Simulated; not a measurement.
# AlO₂ (doublet): PBE, r2SCAN, PBE0, B3LYP, r2SCAN0, wB97M-V, B2PLYP over vertical spin and charge gaps, cc-pVTZ, part 2 of 3

Gaussian basis; cc-pVTZ, all electrons in the functionals, frozen cores in the correlation of double hybrids and RPA.

### Step 14. B3LYP, charge 0, doublet

File in.yaml:

```yaml
crystal:
  periodic: [false, false, false]
  atoms:
    - {symbol: Al, position_ang: [0.000000, 0.000000, 1.586946]}
    - {symbol: O, position_ang: [0.000000, 0.000000, -0.146400]}
    - {symbol: O, position_ang: [0.000000, 0.000000, -1.440545]}
basis:
  gaussian: {orbitals: cc-pVTZ}
magnetization: {spin_polarized: true, initial_magnetization: 1}
hamiltonian: {xc: {name: B3LYP}}
```

The run is started by

```sh
> dft run in.yaml --threads 2 --pin off --events-out ev --progress --plain --max-ram 23808MiB --backend cuda --devices 0, --max-vram 18GiB
```

Standard output (excerpt; [...] marks lines left out):

```text
Functional definition: B3LYP
  name "B3LYP"
  cite "Stephens, Devlin, Chabalowski & Frisch, J. Phys. Chem. 98, 11623 (1994) doi:10.1021/j100096a001"
  cite "Becke, Phys. Rev. A 38, 3098 (1988) doi:10.1103/PhysRevA.38.3098"
  cite "Lee, Yang & Parr, Phys. Rev. B 37, 785 (1988) doi:10.1103/PhysRevB.37.785"
  cite "Vosko, Wilk & Nusair, Can. J. Phys. 58, 1200 (1980) doi:10.1139/p80-159"
[...]
619 factors; their error is unknown
[...]
mean field -10689.98018764 eV, -392.8495259668 hartree, gradient 7.3e-5 eV, S^2 0.753824; 2 other end points of the search recorded, 0 dependent functions left out
reference -10689.98036626 eV, -392.8495325311 hartree; 15, 14 occupied and 79, 80 virtual orbitals, 619 factors
Total energy: -10689.98036626 eV, -392.8495325311 hartree
```

It took 2.8 s on 1 × H100 (card shared with other runs) with 2 threads of AMD EPYC 7R13, shared host; peak host memory 0.8 GiB.

From the report: ⟨S²⟩ of the determinant 0.754 (pure doublet: 0.75).

### Step 15. B3LYP, charge 0, quartet

in.yaml: that of step 14 with these lines changed.

```diff
@@ -8,3 +8,3 @@
   gaussian: {orbitals: cc-pVTZ}
-magnetization: {spin_polarized: true, initial_magnetization: 1}
+magnetization: {spin_polarized: true, initial_magnetization: 3}
 hamiltonian: {xc: {name: B3LYP}}
```

Launched as before.

Standard output (excerpt; [...] marks lines left out):

```text
Functional definition: B3LYP
  name "B3LYP"
  cite "Stephens, Devlin, Chabalowski & Frisch, J. Phys. Chem. 98, 11623 (1994) doi:10.1021/j100096a001"
  cite "Becke, Phys. Rev. A 38, 3098 (1988) doi:10.1103/PhysRevA.38.3098"
  cite "Lee, Yang & Parr, Phys. Rev. B 37, 785 (1988) doi:10.1103/PhysRevB.37.785"
  cite "Vosko, Wilk & Nusair, Can. J. Phys. 58, 1200 (1980) doi:10.1139/p80-159"
[...]
619 factors; their error is unknown
[...]
mean field -10686.44042341 eV, -392.7194420307 hartree, gradient 4.2e-6 eV, S^2 3.755232; 11 other end points of the search recorded, 0 dependent functions left out
reference -10686.44060775 eV, -392.7194488053 hartree; 16, 13 occupied and 78, 81 virtual orbitals, 619 factors
Total energy: -10686.44060775 eV, -392.7194488053 hartree
```

It took 16 s on 1 × H100 (card shared with other runs) with 2 threads of AMD EPYC 7R13, shared host; peak host memory 0.8 GiB.

From the report: ⟨S²⟩ of the determinant 3.755 (pure quartet: 3.75).

From charge 0, doublet: +3.540 eV.

### Step 16. B3LYP, charge 1, singlet

in.yaml: that of step 15 with these lines changed.

```diff
@@ -8,3 +8,4 @@
   gaussian: {orbitals: cc-pVTZ}
-magnetization: {spin_polarized: true, initial_magnetization: 3}
+total_charge: 1
+magnetization: {spin_polarized: true, initial_magnetization: 0}
 hamiltonian: {xc: {name: B3LYP}}
```

The run is started by

```sh
> dft run in.yaml --threads 1 --pin off --events-out ev --progress --plain --max-ram 3968MiB --backend cpu
```

Standard output (excerpt; [...] marks lines left out):

```text
Functional definition: B3LYP
  name "B3LYP"
  cite "Stephens, Devlin, Chabalowski & Frisch, J. Phys. Chem. 98, 11623 (1994) doi:10.1021/j100096a001"
  cite "Becke, Phys. Rev. A 38, 3098 (1988) doi:10.1103/PhysRevA.38.3098"
  cite "Lee, Yang & Parr, Phys. Rev. B 37, 785 (1988) doi:10.1103/PhysRevB.37.785"
  cite "Vosko, Wilk & Nusair, Can. J. Phys. 58, 1200 (1980) doi:10.1139/p80-159"
[...]
619 factors; their error is unknown
[...]
mean field -10680.31490334 eV, -392.4943333204 hartree, gradient 1.6e-5 eV, S^2 1.016724; 17 other end points of the search recorded, 0 dependent functions left out
reference -10680.31508917 eV, -392.4943401493 hartree; 14, 14 occupied and 80, 80 virtual orbitals, 619 factors
Total energy: -10680.31508917 eV, -392.4943401493 hartree
```

It took 22 s on 1 thread of AMD EPYC 7R13, shared host.

From the report: ⟨S²⟩ of the determinant 1.017 (pure singlet: 0.00). The determinant is far from a pure spin state, so its energy mixes those of several spin states (harmless only where they are near-degenerate, as at dissociation).

From charge 0, doublet: +9.665 eV.

### Step 17. B3LYP, charge 1, triplet

in.yaml: that of step 16 with these lines changed.

```diff
@@ -9,3 +9,3 @@
 total_charge: 1
-magnetization: {spin_polarized: true, initial_magnetization: 0}
+magnetization: {spin_polarized: true, initial_magnetization: 2}
 hamiltonian: {xc: {name: B3LYP}}
```

The run is started by

```sh
> dft run in.yaml --threads 2 --pin off --events-out ev --progress --plain --max-ram 23808MiB --backend cuda --devices 0, --max-vram 18GiB
```

Standard output (excerpt; [...] marks lines left out):

```text
Functional definition: B3LYP
  name "B3LYP"
  cite "Stephens, Devlin, Chabalowski & Frisch, J. Phys. Chem. 98, 11623 (1994) doi:10.1021/j100096a001"
  cite "Becke, Phys. Rev. A 38, 3098 (1988) doi:10.1103/PhysRevA.38.3098"
  cite "Lee, Yang & Parr, Phys. Rev. B 37, 785 (1988) doi:10.1103/PhysRevB.37.785"
  cite "Vosko, Wilk & Nusair, Can. J. Phys. 58, 1200 (1980) doi:10.1139/p80-159"
[...]
619 factors; their error is unknown
[...]
mean field -10680.63499501 eV, -392.5060964720 hartree, gradient 1.5e-5 eV, S^2 2.017689; 9 other end points of the search recorded, 0 dependent functions left out
reference -10680.63518041 eV, -392.5061032855 hartree; 15, 13 occupied and 79, 81 virtual orbitals, 619 factors
Total energy: -10680.63518041 eV, -392.5061032855 hartree
```

Run time: 22 s. Hardware: 1 × H100 (card shared with other runs) with 2 threads of AMD EPYC 7R13, shared host; peak host memory 0.8 GiB.

From the report: ⟨S²⟩ of the determinant 2.018 (pure triplet: 2.00).

From charge 0, doublet: +9.345 eV.

### Step 18. r2SCAN0, charge 0, doublet

in.yaml: that of step 17 with these lines changed.

```diff
@@ -8,4 +8,3 @@
   gaussian: {orbitals: cc-pVTZ}
-total_charge: 1
-magnetization: {spin_polarized: true, initial_magnetization: 2}
-hamiltonian: {xc: {name: B3LYP}}
+magnetization: {spin_polarized: true, initial_magnetization: 1}
+hamiltonian: {xc: {name: r2SCAN0}}
```

Launched as before.

Standard output (excerpt; [...] marks lines left out):

```text
Functional definition: r2SCAN0
  name "r2SCAN0"
  cite "Bursch, Neugebauer, Ehlert & Grimme, J. Chem. Phys. 156, 134105 (2022) doi:10.1063/5.0086040"
  cite "Furness, Kaplan, Ning, Perdew & Sun, J. Phys. Chem. Lett. 11, 8208 (2020) doi:10.1021/acs.jpclett.0c02405"
  cite "Furness, Kaplan, Ning, Perdew & Sun, J. Phys. Chem. Lett. 11, 9248 (2020) doi:10.1021/acs.jpclett.0c03077"
  parent r2scan
[...]
619 factors; their error is unknown
[...]
mean field -10685.70892286 eV, -392.6925598815 hartree, gradient 5.9e-5 eV, S^2 0.756326; 2 other end points of the search recorded, 0 dependent functions left out
reference -10685.70893181 eV, -392.6925602105 hartree; 15, 14 occupied and 79, 80 virtual orbitals, 619 factors
Total energy: -10685.70893181 eV, -392.6925602105 hartree
```

Wall time 4.5 s (1 × H100 (card shared with other runs) with 2 threads of AMD EPYC 7R13, shared host); peak host memory 0.82 GiB.

From the report: ⟨S²⟩ of the determinant 0.756 (pure doublet: 0.75).

### Step 19. r2SCAN0, charge 1, singlet

in.yaml: that of step 18 with these lines changed.

```diff
@@ -8,3 +8,4 @@
   gaussian: {orbitals: cc-pVTZ}
-magnetization: {spin_polarized: true, initial_magnetization: 1}
+total_charge: 1
+magnetization: {spin_polarized: true, initial_magnetization: 0}
 hamiltonian: {xc: {name: r2SCAN0}}
```

The run is started by

```sh
> dft run in.yaml --threads 1 --pin off --events-out ev --progress --plain --max-ram 3968MiB --backend cpu
```

Standard output (excerpt; [...] marks lines left out):

```text
Functional definition: r2SCAN0
  name "r2SCAN0"
  cite "Bursch, Neugebauer, Ehlert & Grimme, J. Chem. Phys. 156, 134105 (2022) doi:10.1063/5.0086040"
  cite "Furness, Kaplan, Ning, Perdew & Sun, J. Phys. Chem. Lett. 11, 8208 (2020) doi:10.1021/acs.jpclett.0c02405"
  cite "Furness, Kaplan, Ning, Perdew & Sun, J. Phys. Chem. Lett. 11, 9248 (2020) doi:10.1021/acs.jpclett.0c03077"
  parent r2scan
[...]
619 factors; their error is unknown
[...]
mean field -10676.05411233 eV, -392.3377521389 hartree, gradient 1.3e-5 eV, S^2 1.035403; 15 other end points of the search recorded, 0 dependent functions left out
reference -10676.05412420 eV, -392.3377525751 hartree; 14, 14 occupied and 80, 80 virtual orbitals, 619 factors
Total energy: -10676.05412420 eV, -392.3377525751 hartree
```

Run time: 55 s. Hardware: 1 thread of AMD EPYC 7R13, shared host; peak memory 0.28 GiB.

From the report: ⟨S²⟩ of the determinant 1.035 (pure singlet: 0.00). The determinant is far from a pure spin state, so its energy mixes those of several spin states (harmless only where they are near-degenerate, as at dissociation).

From charge 0, doublet: +9.655 eV.

### Step 20. wB97M-V, charge 0, doublet

in.yaml: that of step 19 with these lines changed.

```diff
@@ -8,4 +8,4 @@
   gaussian: {orbitals: cc-pVTZ}
-total_charge: 1
-magnetization: {spin_polarized: true, initial_magnetization: 0}
-hamiltonian: {xc: {name: r2SCAN0}}
+magnetization: {spin_polarized: true, initial_magnetization: 1}
+hamiltonian: {xc: {name: wB97M-V}}
+output: {forces: true, orbitals: {seedname: orbitals}}
```

The run is started by

```sh
> dft run in.yaml --threads 2 --pin off --events-out ev --progress --plain --max-ram 23808MiB --backend cuda --devices 0, --max-vram 18GiB
```

Standard output:

```text
Functional definition: wB97M-V
  name "wB97M-V"
  cite "Mardirossian & Head-Gordon, J. Chem. Phys. 144, 214110 (2016) doi:10.1063/1.4952647"
  cite "Becke, J. Chem. Phys. 107, 8554 (1997) doi:10.1063/1.475007"
  cite "Vydrov & Van Voorhis, J. Chem. Phys. 133, 244103 (2010) doi:10.1063/1.3521275"
  # Of w^i u^j: cxij and so on, Table III.
  parameter omega = 0.3/bohr
  parameter cx = 0.15
  parameter cx01 = 1.007
  parameter cx10 = 0.259
  parameter css00 = 0.443
  parameter css04 = -1.437
  parameter css10 = -4.535
  parameter css20 = -3.390
  parameter css43 = 4.278
  parameter cos00 = 1.000
  parameter cos10 = 1.358
  parameter cos20 = 2.924
  parameter cos21 = -8.812
  parameter cos60 = -1.390
  parameter cos61 = 9.142
  parameter b = 6.0
  parameter c = 0.01
  gx(w, u) = 1 - cx + cx01*u + cx10*w
  gss(w, u) = css00 + css04*u^4 + css10*w + css20*w^2 + css43*w^4*u^3
  gos(w, u) = cos00 + cos10*w + (cos20 + cos21*u)*w^2 + (cos60 + cos61*u)*w^6
  exchange = spin_sum(e_x_unif_sr(omega)*gx(b97_w, b97_u_x)) + cx*exact_x_sr(omega) + exact_x_lr(omega)
  correlation = spin_sum(e_c_pw_mod_same_spin*gss(b97_w, b97_u_same))
      + integral(e_c_pw_mod_opposite_spin*gos(b97_w_opposite, b97_u_opposite)) + vv10(b, c)
607 factors; their error is unknown
117 factors; integrals over basis functions are off by at most 7.2e-5 eV
mean field evaluation 1: about -10686.1604 eV, gradient 2.1e1 eV
mean field evaluation 2: about -10686.7805 eV, gradient 2.0e1 eV
mean field evaluation 4: about -10688.0392 eV, gradient 1.7e0 eV
mean field evaluation 8: about -10688.0579 eV, gradient 8.4e-2 eV
mean field evaluation 16: about -10688.0623 eV, gradient 2.3e-4 eV
mean field -10688.06233535 eV, -392.7790461951 hartree, gradient 2.2e-5 eV, S^2 0.753341; 0 other end points of the search recorded, 0 dependent functions left out
the calculation of the forces begins
reference -10688.06236761 eV, -392.7790473810 hartree; 15, 14 occupied and 79, 80 virtual orbitals, 607 factors
Total energy: -10688.06236761 eV, -392.7790473810 hartree
Atom 0 at     0.000000     0.000000     1.586946 Å, force     0.000000     0.000000     0.325093 eV/Å
Atom 1 at     0.000000     0.000000    -0.146400 Å, force    -0.000000    -0.000000     0.216143 eV/Å
Atom 2 at     0.000000     0.000000    -1.440545 Å, force     0.000000     0.000000    -0.541236 eV/Å
Dipole moment:     0.000000    -0.000000     0.484835 e Å
```

Run time: 2.2 s. Hardware: 1 × H100 (card shared with other runs) with 2 threads of AMD EPYC 7R13, shared host; peak host memory 0.86 GiB.

From the report: ⟨S²⟩ of the determinant 0.753 (pure doublet: 0.75).

### Step 21. wB97M-V, charge 0, quartet

in.yaml: that of step 20 with these lines changed.

```diff
@@ -8,3 +8,3 @@
   gaussian: {orbitals: cc-pVTZ}
-magnetization: {spin_polarized: true, initial_magnetization: 1}
+magnetization: {spin_polarized: true, initial_magnetization: 3}
 hamiltonian: {xc: {name: wB97M-V}}
```

The command is unchanged.

Standard output:

```text
Functional definition: wB97M-V
  name "wB97M-V"
  cite "Mardirossian & Head-Gordon, J. Chem. Phys. 144, 214110 (2016) doi:10.1063/1.4952647"
  cite "Becke, J. Chem. Phys. 107, 8554 (1997) doi:10.1063/1.475007"
  cite "Vydrov & Van Voorhis, J. Chem. Phys. 133, 244103 (2010) doi:10.1063/1.3521275"
  # Of w^i u^j: cxij and so on, Table III.
  parameter omega = 0.3/bohr
  parameter cx = 0.15
  parameter cx01 = 1.007
  parameter cx10 = 0.259
  parameter css00 = 0.443
  parameter css04 = -1.437
  parameter css10 = -4.535
  parameter css20 = -3.390
  parameter css43 = 4.278
  parameter cos00 = 1.000
  parameter cos10 = 1.358
  parameter cos20 = 2.924
  parameter cos21 = -8.812
  parameter cos60 = -1.390
  parameter cos61 = 9.142
  parameter b = 6.0
  parameter c = 0.01
  gx(w, u) = 1 - cx + cx01*u + cx10*w
  gss(w, u) = css00 + css04*u^4 + css10*w + css20*w^2 + css43*w^4*u^3
  gos(w, u) = cos00 + cos10*w + (cos20 + cos21*u)*w^2 + (cos60 + cos61*u)*w^6
  exchange = spin_sum(e_x_unif_sr(omega)*gx(b97_w, b97_u_x)) + cx*exact_x_sr(omega) + exact_x_lr(omega)
  correlation = spin_sum(e_c_pw_mod_same_spin*gss(b97_w, b97_u_same))
      + integral(e_c_pw_mod_opposite_spin*gos(b97_w_opposite, b97_u_opposite)) + vv10(b, c)
607 factors; their error is unknown
117 factors; integrals over basis functions are off by at most 7.2e-5 eV
mean field evaluation 1: about -10680.8084 eV, gradient 2.0e1 eV
mean field evaluation 2: about -10680.3661 eV, gradient 2.5e1 eV
mean field evaluation 4: about -10682.3833 eV, gradient 2.1e0 eV
mean field evaluation 8: about -10682.4262 eV, gradient 1.6e-1 eV
mean field evaluation 16: about -10682.4341 eV, gradient 3.7e-3 eV
mean field evaluation 32: about -10684.1384 eV, gradient 2.2e0 eV
mean field evaluation 64: about -10682.6272 eV, gradient 1.4e1 eV
mean field -10684.17499936 eV, -392.6361892327 hartree, gradient 8.6e-6 eV, S^2 3.754170; 4 other end points of the search recorded, 0 dependent functions left out
the calculation of the forces begins
reference -10684.17503081 eV, -392.6361903885 hartree; 16, 13 occupied and 78, 81 virtual orbitals, 607 factors
Total energy: -10684.17503081 eV, -392.6361903885 hartree
Atom 0 at     0.000000     0.000000     1.586946 Å, force     0.000000     0.000000    -0.445238 eV/Å
Atom 1 at     0.000000     0.000000    -0.146400 Å, force    -0.000000    -0.000000     0.760759 eV/Å
Atom 2 at     0.000000     0.000000    -1.440545 Å, force     0.000000     0.000000    -0.315522 eV/Å
Dipole moment:     0.000000     0.000000     0.593887 e Å
```

Run time: 25 s. Hardware: 1 × H100 (card shared with other runs) with 2 threads of AMD EPYC 7R13, shared host; peak host memory 0.86 GiB.

From the report: ⟨S²⟩ of the determinant 3.754 (pure quartet: 3.75).

From charge 0, doublet: +3.887 eV.

### Step 22. wB97M-V, charge 1, singlet

in.yaml: that of step 21 with these lines changed.

```diff
@@ -8,4 +8,5 @@
   gaussian: {orbitals: cc-pVTZ}
-magnetization: {spin_polarized: true, initial_magnetization: 3}
+total_charge: 1
+magnetization: {spin_polarized: true, initial_magnetization: 0}
 hamiltonian: {xc: {name: wB97M-V}}
-output: {forces: true, orbitals: {seedname: orbitals}}
+output: {orbitals: {seedname: orbitals}}
```

The run is started by

```sh
> dft run in.yaml --threads 1 --pin off --events-out ev --progress --plain --max-ram 3968MiB --backend cpu
```

Standard output (excerpt; [...] marks lines left out):

```text
Functional definition: wB97M-V
  name "wB97M-V"
  cite "Mardirossian & Head-Gordon, J. Chem. Phys. 144, 214110 (2016) doi:10.1063/1.4952647"
  cite "Becke, J. Chem. Phys. 107, 8554 (1997) doi:10.1063/1.475007"
  cite "Vydrov & Van Voorhis, J. Chem. Phys. 133, 244103 (2010) doi:10.1063/1.3521275"
  # Of w^i u^j: cxij and so on, Table III.
[...]
  gx(w, u) = 1 - cx + cx01*u + cx10*w
[...]
      + integral(e_c_pw_mod_opposite_spin*gos(b97_w_opposite, b97_u_opposite)) + vv10(b, c)
607 factors; their error is unknown
117 factors; integrals over basis functions are off by at most 7.2e-5 eV
[...]
mean field -10678.16969081 eV, -392.4154982139 hartree, gradient 7.8e-6 eV, S^2 1.003221; 12 other end points of the search recorded, 0 dependent functions left out
reference -10678.16972463 eV, -392.4154994568 hartree; 14, 14 occupied and 80, 80 virtual orbitals, 607 factors
Total energy: -10678.16972463 eV, -392.4154994568 hartree
```

Run time: 63 s. Hardware: 1 thread of AMD EPYC 7R13, shared host; peak memory 0.35 GiB.

From the report: ⟨S²⟩ of the determinant 1.003 (pure singlet: 0.00). The determinant is far from a pure spin state, so its energy mixes those of several spin states (harmless only where they are near-degenerate, as at dissociation).

From charge 0, doublet: +9.893 eV.

### Step 23. wB97M-V, charge 1, triplet

in.yaml: that of step 22 with these lines changed.

```diff
@@ -9,4 +9,4 @@
 total_charge: 1
-magnetization: {spin_polarized: true, initial_magnetization: 0}
+magnetization: {spin_polarized: true, initial_magnetization: 2}
 hamiltonian: {xc: {name: wB97M-V}}
-output: {orbitals: {seedname: orbitals}}
+output: {forces: true, orbitals: {seedname: orbitals}}
```

The run is started by

```sh
> dft run in.yaml --threads 2 --pin off --events-out ev --progress --plain --max-ram 23808MiB --backend cuda --devices 0, --max-vram 18GiB
```

Standard output:

```text
Functional definition: wB97M-V
  name "wB97M-V"
  cite "Mardirossian & Head-Gordon, J. Chem. Phys. 144, 214110 (2016) doi:10.1063/1.4952647"
  cite "Becke, J. Chem. Phys. 107, 8554 (1997) doi:10.1063/1.475007"
  cite "Vydrov & Van Voorhis, J. Chem. Phys. 133, 244103 (2010) doi:10.1063/1.3521275"
  # Of w^i u^j: cxij and so on, Table III.
  parameter omega = 0.3/bohr
  parameter cx = 0.15
  parameter cx01 = 1.007
  parameter cx10 = 0.259
  parameter css00 = 0.443
  parameter css04 = -1.437
  parameter css10 = -4.535
  parameter css20 = -3.390
  parameter css43 = 4.278
  parameter cos00 = 1.000
  parameter cos10 = 1.358
  parameter cos20 = 2.924
  parameter cos21 = -8.812
  parameter cos60 = -1.390
  parameter cos61 = 9.142
  parameter b = 6.0
  parameter c = 0.01
  gx(w, u) = 1 - cx + cx01*u + cx10*w
  gss(w, u) = css00 + css04*u^4 + css10*w + css20*w^2 + css43*w^4*u^3
  gos(w, u) = cos00 + cos10*w + (cos20 + cos21*u)*w^2 + (cos60 + cos61*u)*w^6
  exchange = spin_sum(e_x_unif_sr(omega)*gx(b97_w, b97_u_x)) + cx*exact_x_sr(omega) + exact_x_lr(omega)
  correlation = spin_sum(e_c_pw_mod_same_spin*gss(b97_w, b97_u_same))
      + integral(e_c_pw_mod_opposite_spin*gos(b97_w_opposite, b97_u_opposite)) + vv10(b, c)
607 factors; their error is unknown
117 factors; integrals over basis functions are off by at most 7.2e-5 eV
mean field evaluation 1: about -10663.5002 eV, gradient 5.7e1 eV
mean field evaluation 2: about -10581.7683 eV, gradient 1.3e2 eV
mean field evaluation 4: about -10677.2439 eV, gradient 1.5e1 eV
mean field evaluation 8: about -10678.0844 eV, gradient 1.4e-1 eV
mean field evaluation 16: about -10678.0903 eV, gradient 2.2e-3 eV
mean field evaluation 32: about -10678.7406 eV, gradient 4.1e-2 eV
mean field -10678.74060973 eV, -392.4364790974 hartree, gradient 1.4e-5 eV, S^2 2.009323; 2 other end points of the search recorded, 0 dependent functions left out
the calculation of the forces begins
reference -10678.74064355 eV, -392.4364803400 hartree; 15, 13 occupied and 79, 81 virtual orbitals, 607 factors
Total energy: -10678.74064355 eV, -392.4364803400 hartree
Atom 0 at     0.000000     0.000000     1.586946 Å, force     0.000000     0.000000     5.117961 eV/Å
Atom 1 at     0.000000     0.000000    -0.146400 Å, force    -0.000000    -0.000000   -10.050693 eV/Å
Atom 2 at     0.000000     0.000000    -1.440545 Å, force     0.000000     0.000000     4.932732 eV/Å
Dipole moment:     0.000000    -0.000000     0.139684 e Å
```

Run time: 26 s. Hardware: 1 × H100 (card shared with other runs) with 2 threads of AMD EPYC 7R13, shared host; peak host memory 0.86 GiB.

From the report: ⟨S²⟩ of the determinant 2.009 (pure triplet: 2.00).

From charge 0, doublet: +9.322 eV.

### Step 24. B2PLYP, charge 0, doublet

File in.yaml:

```yaml
crystal:
  periodic: [false, false, false]
  atoms:
    - {symbol: Al, position_ang: [0.000000, 0.000000, 1.586946]}
    - {symbol: O, position_ang: [0.000000, 0.000000, -0.146400]}
    - {symbol: O, position_ang: [0.000000, 0.000000, -1.440545]}
basis:
  gaussian: {orbitals: cc-pVTZ}
magnetization: {spin_polarized: true, initial_magnetization: 1}
hamiltonian: {xc: {name: B2PLYP}}
correlation: {electrons: outside_noble_gas}
```

Launched as before.

Standard output (excerpt; [...] marks lines left out):

```text
Functional definition: B2PLYP
  name "B2PLYP"
  cite "Grimme, J. Chem. Phys. 124, 034108 (2006) doi:10.1063/1.2148954"
  cite "Becke, Phys. Rev. A 38, 3098 (1988) doi:10.1103/PhysRevA.38.3098"
  cite "Lee, Yang & Parr, Phys. Rev. B 37, 785 (1988) doi:10.1103/PhysRevB.37.785"
[...]
592 factors; integrals over basis functions are off by at most 9.9e-4 eV
[...]
mean field -10679.25468793 eV, -392.4553711227 hartree, gradient 5.6e-6 eV, S^2 0.756672; 1 other end points of the search recorded, 0 dependent functions left out
7 core orbitals not correlated: weight in the atoms' cores, before any rotation towards them, 1.000 or more for the frozen orbitals, at most 0.000 for the correlated occupied ones
reference -10679.25480159 eV, -392.4553752997 hartree; 8, 7 occupied and 79, 80 virtual orbitals, 592 factors
second order -16.42591111 eV of doubles, -0.00000000 eV of singles
Total energy: -10683.68979759 eV, -392.6183583965 hartree
```

It took 2.6 s on 1 × H100 (card shared with other runs) with 2 threads of AMD EPYC 7R13, shared host; peak host memory 0.78 GiB.

From the report: ⟨S²⟩ of the determinant 0.757 (pure doublet: 0.75).

[end of part 2 of 3]
